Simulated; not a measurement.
**Question.** KBr (rock salt, Fm-3m) is relaxed with DFT-r²SCAN with PAW potentials. What lattice parameters of the conventional cell result?

**Answer.** a = 6.609 Å.

**Question.** Is it a metal or does it have a gap at this level?

**Answer.** A gap of 5.07 eV, direct.

Measured, for comparison: gap (eV) 7.40 [temperature not stated; as given in arXiv:cond-mat/9809176] against 5.07; a (Å) 6.541 [0 K or low temperature; as given in Klaus Doll, Hermann Stoll, Physical review. B, Condensed matter (1998), arXiv:cond-mat/9801031] against 6.609. The calculation is for a static lattice.

Symmetry was held in the r²SCAN relaxation; phonons on a q-mesh show no instability. Spin–orbit coupling is left out.

Potentials: the later of the program's two PAW sets.
